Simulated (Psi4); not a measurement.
# C2H7N (dimethylamine) at B3LYP/6-31G(d) (Cartesian functions)

What is the energy change on altering one bond length of C2H7N (dimethylamine) at B3LYP/6-31G* (Cartesian functions)? 

The results are computed with Psi4 1.11.

**Experimental background.**

NIST CCCBDB quotes, for the gas: dipole moment 1.03 D.

The runs below are set against these values where they give the same quantity.

### Step 1. The structure to begin with

The species is C2H7N (10 atoms), meant as a singlet with charge 0. SMILES: `CNC`. Geometry: relaxed at PBE0-D4/def2-TZVP.

Bond lengths: C1–N2 1.445 Å, N2–C3 1.445 Å, C1–H4 1.092 Å, C1–H5 1.094 Å, C1–H6 1.104 Å, N2–H7 1.011 Å, C3–H8 1.094 Å, C3–H9 1.092 Å, C3–H10 1.104 Å. Some angles: C1–N2–C3 112.8°, C1–N2–H7 109.8°, C3–N2–H7 109.8°, N2–C1–H4 110.0°, N2–C1–H5 109.4°, N2–C1–H6 114.0°, N2–C3–H8 109.4°, N2–C3–H9 110.0°, N2–C3–H10 114.0°, H4–C1–H5 107.5°.

### Step 2. A single-point energy at B3LYP/6-31G(d) (Cartesian functions)

run.py

```python
import psi4

psi4.set_memory(1600000000)
psi4.set_num_threads(1)
psi4.core.set_output_file('psi4.out', False)

mol = psi4.geometry("""
0 1
C     -0.856700     0.407300    -0.748800
N     -0.459900    -0.174400     0.512500
C      0.945800    -0.503900     0.558500
H     -1.910600     0.690500    -0.714000
H     -0.740700    -0.334800    -1.544500
H     -0.268400     1.295100    -1.038900
H     -0.689100     0.456900     1.268600
H      1.158300    -1.294800    -0.167100
H      1.207400    -0.885700     1.547500
H      1.613700     0.343700     0.326200
units angstrom
symmetry c1
no_reorient
no_com
""")

psi4.set_options({
    'basis': '6-31G*',
    'puream': False,
    'e_convergence': 1e-09,
    'd_convergence': 1e-08,
    'scf_type': 'pk',
    'dft_radial_points': 99,
    'dft_spherical_points': 590,
})

energy_value, wavefunction = psi4.energy("b3lyp", molecule=mol, return_wfn=True)
psi4.oeprop(wavefunction, "QUADRUPOLE", "MAYER_INDICES", "LOWDIN_CHARGES", title="B3LYP")
print('E =', round(energy_value, 9))
```

Command:

```console
$ python run.py
```

psi4.out:

```text
[...]
  Running in c1 symmetry.
[...]
  Nuclear repulsion =   84.520059176913307
[...]
  Multiplicity = 1
[...]
  Nalpha       = 13
  Nbeta        = 13
[...]
    Number of basis functions: 59
[...]
   @RKS iter   1:  -134.86825902321951   -2.13901e-01   1.28883e-02 DIIS/ADIIS
[...]
   @RKS iter  10:  -135.16257433052704   -2.72848e-12   3.67593e-09 DIIS
[...]
    Orbital Energies [Eh]
    ---------------------
    Doubly Occupied:
       1A    -14.311377     2A    -10.195230     3A    -10.195220
       4A     -0.896774     5A     -0.696560     6A     -0.623919
       7A     -0.486661     8A     -0.438307     9A     -0.431997
      10A     -0.382203    11A     -0.362047    12A     -0.358635
      13A     -0.213205
[...]
  @RKS Final Energy:  -135.16257433052704
   => Energetics <=
    Nuclear Repulsion Energy =             84.5200591769133069
    One-Electron Energy =                -348.3144921043513023
    Two-Electron Energy =                 145.1401401215467217
    DFT Exchange-Correlation Energy =     -16.5082815246357697
    Empirical Dispersion Energy =           0.0000000000000000
    VV10 Nonlocal Energy =                  0.0000000000000000
    Total Energy =                       -135.1625743305270362
[...]
 Multipole Moments:
 ------------------------------------------------------------------------------------
     Multipole            Electronic (a.u.)      Nuclear  (a.u.)        Total (a.u.)
 ------------------------------------------------------------------------------------
 L = 1.  Multiply by 2.5417464519 to convert [e a0] to [Debye]
 Dipole X            :          4.5219350           -4.3730152            0.1489198
 Dipole Y            :          3.2470827           -2.8903361            0.3567466
 Dipole Z            :         -3.9695381            4.0128334            0.0432953
 Magnitude           :                                                    0.3889983
 L = 2.  Multiply by 1.3450342976 to convert [e a0^2] to [Debye ang]
 Quadrupole XX       :        -91.9030878           76.4237114          -15.4793764
 Quadrupole XY       :         27.7852187          -29.0683219           -1.2831032
[...]
```

Standard output:

```text
E = -135.162574331
```

Run time: 18 s. Hardware: 1 thread of Intel Xeon Platinum 8259CL at 2.50GHz (Skylake/Cascade Lake), shared host; peak memory 1.2 GiB.

### Step 3. The distorted shape, same level

input.in

```
memory 1600 mb

molecule {
  C     -1.190667    -0.016522    -0.632644
  N     -0.793867    -0.598222     0.628656
  C      0.611833    -0.927722     0.674656
  H     -2.244567     0.266678    -0.597844
  H     -1.074667    -0.758622    -1.428344
  H     -0.602367     0.871278    -0.922744
  H     -1.023067     0.033078     1.384756
  H      0.824333    -1.718622    -0.050944
  H      0.873433    -1.309522     1.663656
  H      1.613700     0.343700     0.326200
  symmetry c1
}

set reference rks
set puream false
set e_convergence 1e-09
set d_convergence 1e-08
set scf_type pk
set dft_radial_points 99
set dft_spherical_points 590

E, wfn = energy("b3lyp/6-31G*", return_wfn=True)
oeprop(wfn, "QUADRUPOLE", "WIBERG_LOWDIN_INDICES", "DIPOLE")
```

Command:

```console
$ psi4 -i input.in -o input.out -n 1
```

input.out:

```text
[...]
  Running in c1 symmetry.
[...]
  Nuclear repulsion =   82.958144709414697
[...]
  Multiplicity = 1
[...]
  Nalpha       = 13
  Nbeta        = 13
[...]
    Number of basis functions: 59
[...]
   @RKS iter   1:  -134.78083820581134   -2.94643e-01   1.30401e-02 DIIS/ADIIS
[...]
   @RKS iter  12:  -135.09885450699392   -4.54747e-13   2.41635e-09 DIIS
[...]
    Orbital Energies [Eh]
    ---------------------
    Doubly Occupied:
       1A    -14.337607     2A    -10.236152     3A    -10.203617
       4A     -0.911259     5A     -0.698496     6A     -0.623890
       7A     -0.496387     8A     -0.445472     9A     -0.422317
      10A     -0.375507    11A     -0.372929    12A     -0.328630
      13A     -0.223866
[...]
  @RKS Final Energy:  -135.09885450699392
   => Energetics <=
    Nuclear Repulsion Energy =             82.9581447094146966
    One-Electron Energy =                -344.9711100225999303
    Two-Electron Energy =                 143.3123351093222198
    DFT Exchange-Correlation Energy =     -16.3982243031308634
    Empirical Dispersion Energy =           0.0000000000000000
    VV10 Nonlocal Energy =                  0.0000000000000000
    Total Energy =                       -135.0988545069938880
[...]
 Multipole Moments:
 ------------------------------------------------------------------------------------
     Multipole            Electronic (a.u.)      Nuclear  (a.u.)        Total (a.u.)
 ------------------------------------------------------------------------------------
 L = 1.  Multiply by 2.5417464519 to convert [e a0] to [Debye]
 Dipole X            :         -1.6306094            1.3403410           -0.2902684
 Dipole Y            :         -0.9838116            1.0741317            0.0903201
 Dipole Z            :          1.1432954           -1.0604243            0.0828712
 Magnitude           :                                                    0.3150891
 L = 2.  Multiply by 1.3450342976 to convert [e a0^2] to [Debye ang]
 Quadrupole XX       :        -97.2877649           80.2016238          -17.0861412
 Quadrupole XY       :         23.8979247          -25.9559697           -2.0580450
[...]
```

Wall time 19 s (1 thread of Intel Xeon Platinum 8259CL at 2.50GHz (Skylake/Cascade Lake), shared host); peak memory 1.2 GiB.

### Step 4. Summary of results

At B3LYP/6-31G* (Cartesian functions):

| quantity | value |
| --- | --- |
| first shape: total energy | -135.16257 Eh |
| first shape: dipole moment | 0.99 D |
| first shape: HOMO energy | -5.80 eV |
| first shape: LUMO energy | 2.40 eV |
| first shape: HOMO–LUMO gap | 8.20 eV |
| distorted shape: total energy | -135.09885 Eh |
| distorted shape: dipole moment | 0.80 D |
| distorted shape: HOMO energy | -6.09 eV |
| distorted shape: LUMO energy | 0.58 eV |
| distorted shape: HOMO–LUMO gap | 6.67 eV |
| energy change with the C3–H10 bond stretched from 1.104 to 1.656 Å | 1.734 eV |

**Reading.** With the C3–H10 bond stretched from 1.104 to 1.656 Å the energy rises by 1.73 eV (167 kJ/mol). The first shape isn't relaxed at this level, so the change isn't measured from a minimum. The measured dipole moment is 1.03 D (NIST CCCBDB); the computed value is 0.04 D (4 %) too low.
